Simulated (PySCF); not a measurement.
All values below come from PBE-D3(BJ)/def2-TZVP (PySCF 2.14.0).

```python
import json, numpy as np
from pyscf import gto, dft
from fastk import lowrank_exchange
atoms = """
C      2.294633     0.034482     0.482643
C      1.120108    -0.262332     0.516972
C     -0.299338    -0.589707     0.543514
C     -1.179681     0.502286    -0.085631
H      3.333090     0.291949     0.454072
H     -0.457274    -1.545986     0.016958
H     -0.608493    -0.762710     1.588103
H     -1.058406     1.454817     0.447259
H     -0.905906     0.665247    -1.136576
H     -2.238725     0.211959    -0.042871
"""
def scf(charge, spin, dm0=None):
    mol = gto.M(atom=atoms, basis='def2-tzvp', ecp={}, charge=charge, spin=spin, verbose=4, max_memory=5040)
    mf = dft.KS(mol, xc='pbe').density_fit(auxbasis="def2-universal-jkfit")
    mf.disp = 'd3bj'
    mf.grids.level = 3
    mf.conv_tol = 1e-8
    mf.max_cycle = 60
    mf.kernel(dm0)
    if not mf.converged:
        mf = mf.newton().run(mf.mo_coeff, mf.mo_occ).undo_soscf()
    return mf
mf = scf(0, 0)
lowrank_exchange(mf)  # same exchange matrices as the stock routine, built faster for response steps
e, occ = np.ravel(mf.mo_energy), np.ravel(mf.mo_occ)
ev = 27.211386245988
occupied, empty = np.sort(e[occ > 0]) * ev, np.sort(e[occ == 0]) * ev
print("highest occupied levels (eV):", np.round(occupied[-6:], 3))
print("lowest empty levels (eV):", np.round(empty[:6], 3))
res = dict(converged=bool(mf.converged), energy=mf.e_tot, dispersion=float(mf.get_dispersion()) if mf.do_disp() else 0.0, nlc=bool(mf.do_nlc()), nao=mf.mol.nao, cycles=mf.cycles,
           occupied=occupied[-8:].tolist(), empty=empty[:8].tolist(), dipole=mf.dip_moment().tolist(), s2=float(mf.spin_square()[0]),
           mulliken=mf.mulliken_pop(verbose=3)[1].tolist(), meta_lowdin=mf.mulliken_meta(verbose=3)[1].tolist())
mf.grids = dft.gen_grid.Grids(mf.mol).set(level=1).build()  # coarser grid for the response steps
for singlet, n in ((True, 6), (False, 3)):
    td = mf.TDA(); td.singlet = singlet; td.nstates = n; td.conv_tol = 1e-4; td.kernel(); td.analyze(verbose=3)
    res["singlets" if singlet else "triplets"] = dict(e=(td.e * ev).tolist(), converged=np.ravel(td.converged).tolist(), f=td.oscillator_strength().tolist() if singlet else None)
json.dump(res, open("result.json", "w"))
```

Output (fastk is a local helper that only speeds up exchange builds; the second block of atomic charges is the meta-Löwdin one):

```
nuclear repulsion = 102.552582897081
number of shells = 68
number of NR pGTOs = 232
number of NR cGTOs = 160
basis = def2-tzvp
ecp = {}

******** <class 'pyscf.df.df_jk.DFRKS'> ********
method = DFRKS
initial guess = minao
damping factor = 0
level_shift factor = 0
DIIS = <class 'pyscf.scf.diis.CDIIS'>
diis_start_cycle = 1
diis_space = 8
diis_damp = 0
SCF conv_tol = 1e-08
SCF conv_tol_grad = None
SCF max_cycles = 60
direct_scf = False
XC library pyscf.dft.libxc version 7.1.2
    S. Lehtola, C. Steigemann, M. J. T. Oliveira, and M. A. L. Marques,  SoftwareX 7, 1–5 (2018)
XC functionals = pbe
    J. P. Perdew, K. Burke, and M. Ernzerhof,  Phys. Rev. Lett. 77, 3865 (1996)
    J. P. Perdew, K. Burke, and M. Ernzerhof,  Phys. Rev. Lett. 78, 1396 (1997)
    J. P. Perdew, K. Burke, and M. Ernzerhof,  Phys. Rev. Lett. 77, 3865 (1996)
    J. P. Perdew, K. Burke, and M. Ernzerhof,  Phys. Rev. Lett. 78, 1396 (1997)
radial grids:
    Treutler-Ahlrichs [JCP 102, 346 (1995); DOI:10.1063/1.469408] (M4) radial grids

becke partition: Becke, JCP 88, 2547 (1988); DOI:10.1063/1.454033
grids dens level: 3
symmetrized grids: False
small_rho_cutoff = 0
Initial guess from minao.
tot grids = 115320
Calc dispersion correction with DFTD3.
Parameters: xc=pbe, version=d3bj, atm=False
init E= -155.931697810305
  HOMO = -0.324210019978698  LUMO = -0.0626576085097806  gap/eV = 7.11720
cycle= 1 E= -155.73426032008  delta_E= 0.197  |g|= 0.528  |ddm|= 2.75
  HOMO = -0.142297969924348  LUMO = 0.0376397891523581  gap/eV = 4.89636
cycle= 2 E= -155.669307693109  delta_E= 0.065  |g|= 0.709  |ddm|= 1.26
  HOMO = -0.237288416710045  LUMO = -0.00365944865756335  gap/eV = 6.35737
cycle= 3 E= -155.808677741812  delta_E= -0.139  |g|= 0.0762  |ddm|= 0.853
  HOMO = -0.237714808760082  LUMO = -0.0014759203819227  gap/eV = 6.42839
cycle= 4 E= -155.807986630632  delta_E= 0.000691  |g|= 0.0916  |ddm|= 0.104
  HOMO = -0.235932848542514  LUMO = -0.00111512031371649  gap/eV = 6.38972
cycle= 5 E= -155.810050281947  delta_E= -0.00206  |g|= 0.0174  |ddm|= 0.0587
  HOMO = -0.234829053842264  LUMO = -0.000643255200027271  gap/eV = 6.37252
cycle= 6 E= -155.810123085975  delta_E= -7.28e-05  |g|= 0.00437  |ddm|= 0.0155
  HOMO = -0.235339136534782  LUMO = -0.000889999282353624  gap/eV = 6.37969
cycle= 7 E= -155.810128093019  delta_E= -5.01e-06  |g|= 0.000729  |ddm|= 0.00459
  HOMO = -0.23530137387444  LUMO = -0.000886835990126311  gap/eV = 6.37874
cycle= 8 E= -155.810128243963  delta_E= -1.51e-07  |g|= 0.00012  |ddm|= 0.0014
  HOMO = -0.235303402623563  LUMO = -0.0008868627821908  gap/eV = 6.37880
cycle= 9 E= -155.810128247723  delta_E= -3.76e-09  |g|= 5.13e-05  |ddm|= 0.00033
  HOMO = -0.235301440484762  LUMO = -0.000886410183849983  gap/eV = 6.37876
Extra cycle  E= -155.810128246735  delta_E= 9.87e-10  |g|= 8.28e-05  |ddm|= 0.000105
converged SCF energy = -155.810128246735
highest occupied levels (eV): [-11.265  -9.846  -9.021  -8.808  -6.449  -6.403]
lowest empty levels (eV): [-0.024  0.19   0.764  1.608  1.664  2.096]
Calc dispersion correction with DFTD3.
Parameters: xc=pbe, version=d3bj, atm=False
Dipole moment(X, Y, Z, Debye): -0.85225, -0.11196, -0.02657
 ** Mulliken atomic charges  **
charge of    0C =     -0.17211
charge of    1C =     -0.01870
charge of    2C =     -0.24325
charge of    3C =     -0.33071
charge of    4H =      0.15311
charge of    5H =      0.12501
charge of    6H =      0.12502
charge of    7H =      0.12191
charge of    8H =      0.12191
charge of    9H =      0.11783
 ** Mulliken atomic charges  **
charge of    0C =     -0.23968
charge of    1C =     -0.02756
charge of    2C =     -0.20180
charge of    3C =     -0.33516
charge of    4H =      0.16980
charge of    5H =      0.13636
charge of    6H =      0.13636
charge of    7H =      0.12213
charge of    8H =      0.12213
charge of    9H =      0.11742
tot grids = 35552

******** <class 'pyscf.tdscf.rks.TDA'> for <class 'pyscf.df.df_jk.DFRKS'> ********
nstates = 6 singlet
deg_eia_thresh = 1.000e-03
wfnsym = None
conv_tol = 0.0001
eigh lindep = 1e-12
eigh level_shift = 0
eigh max_cycle = 100

Excitation energies (eV)
[6.43253627 6.6400607  6.74876807 7.20088024 7.22176646 8.0400858 ]

** Singlet excitation energies and oscillator strengths **
Excited State   1:      6.43254 eV    192.75 nm  f=0.0000
Excited State   2:      6.64006 eV    186.72 nm  f=0.0190
Excited State   3:      6.74877 eV    183.71 nm  f=0.0005
Excited State   4:      7.20088 eV    172.18 nm  f=0.0358
Excited State   5:      7.22177 eV    171.68 nm  f=0.0050
Excited State   6:      8.04009 eV    154.21 nm  f=0.0071

******** <class 'pyscf.tdscf.rks.TDA'> for <class 'pyscf.df.df_jk.DFRKS'> ********
nstates = 3 triplet
deg_eia_thresh = 1.000e-03
wfnsym = None
conv_tol = 0.0001
eigh lindep = 1e-12
eigh level_shift = 0
eigh max_cycle = 100

Excitation energies (eV)
[5.34466875 5.77196857 5.78889206]

** Triplet excitation energies and oscillator strengths **
Excited State   1:      5.34467 eV    231.98 nm  f=0.0000
Excited State   2:      5.77197 eV    214.80 nm  f=0.0000
Excited State   3:      5.78889 eV    214.18 nm  f=0.0000
```

Cost: around 70 core-seconds (rough).
